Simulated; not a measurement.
According to DFT-r²SCAN with PAW potentials, MgSe in the rock salt structure (Fm-3m) relaxes to a = 5.472 Å. Se has 6 nearest neighbours from 2.74 Å (octahedral); Mg has 6 nearest neighbours from 2.74 Å (octahedral). Against the elements it lies at -1.46 eV/atom, with no fitted shifts.

The Kohn–Sham gap is 2.48 eV (indirect). The valence maximum lies at Γ and the conduction minimum at X (3 equivalent valleys). HSE06 on the same cell gives 2.66 eV. Gap from r²SCAN with spin–orbit coupling: 2.34 eV. Electrons at the band edge weigh 0.25, 0.25, 0.48 mₑ (principal values).

An equation-of-state fit gives a bulk modulus of 66.2 GPa. Bader charges are Se -1.69, Mg +1.69 e.

Measured, for comparison: a (Å) 5.460 [room temperature; as given in M J Lucero, T M Henderson, G E Scuseria, Journal of Physics Condensed Matter (2012), arXiv:1111.4515] against 5.472; ΔH_f (eV/atom) -1.52 [room temperature; 298 K; as given in Yubo Zhang, Daniil A. Kitchaev, Julia Yang et al., npj Computational Materials (2018), doi:10.1038/s41524-018-0065-z] against -1.46. The calculation is for a static lattice.

The cell was relaxed with r²SCAN under the symmetry of its start. The references are the lowest solids computed at this level, not always the standard phases. Scalar-relativistic: spin–orbit coupling is off unless named, which matters more the heavier the elements.

Potentials: the later of the program's two PAW sets.
